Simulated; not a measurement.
Zinc-blende HgTe

Method: r²SCAN+rVV10 (plane waves, PAW).

Settings: plane-wave cutoff 560 eV, 10×10×10 k mesh, Fermi–Dirac smearing 0.01 eV, scalar-relativistic PAW data made under PBE.

Cell (relaxed at this level):

```cif
data_Hg4Te4
_chemical_formula_sum 'Hg4 Te4'
_space_group_name_H-M_alt 'F-43m'
_space_group_IT_number 216
_space_group_name_Hall 'F -4 2 3'
_cell_length_a 6.52587
_cell_length_b 6.52587
_cell_length_c 6.52587
_cell_angle_alpha 90.000
_cell_angle_beta 90.000
_cell_angle_gamma 90.000
loop_
_atom_site_label
_atom_site_type_symbol
_atom_site_symmetry_multiplicity
_atom_site_Wyckoff_symbol
_atom_site_fract_x
_atom_site_fract_y
_atom_site_fract_z
_atom_site_occupancy
Hg1 Hg 4 a 0.00000 0.00000 0.00000 1
Te1 Te 4 d 0.75000 0.75000 0.75000 1
```
(The calculation used a cell of 2 atoms; values per cell refer to that cell.)

For zinc-blende HgTe, the bulk modulus comes out as 43.3 GPa. The band gap is zero (no gap) and the pressure derivative B′ of the bulk modulus comes out as 5.1.

Measured, for comparison: bulk modulus 42.3 GPa (temperature not stated, not corrected to a static lattice; as tabulated in Toher et al. (2017), arXiv:1611.05714). Computed (rounded) less measured: bulk modulus +2 %. A static lattice is as a rule a little smaller and stiffer than an uncorrected measurement, so a corrected measured bulk modulus would be higher. In a crystal this soft, that can outweigh so small a difference and turn its sign.

Spin–orbit coupling is not included; it splits the p-like bands at Γ but opens no gap in unstrained zinc-blende HgTe, where symmetry keeps the band edges touching. It can also shift volumes and moduli.
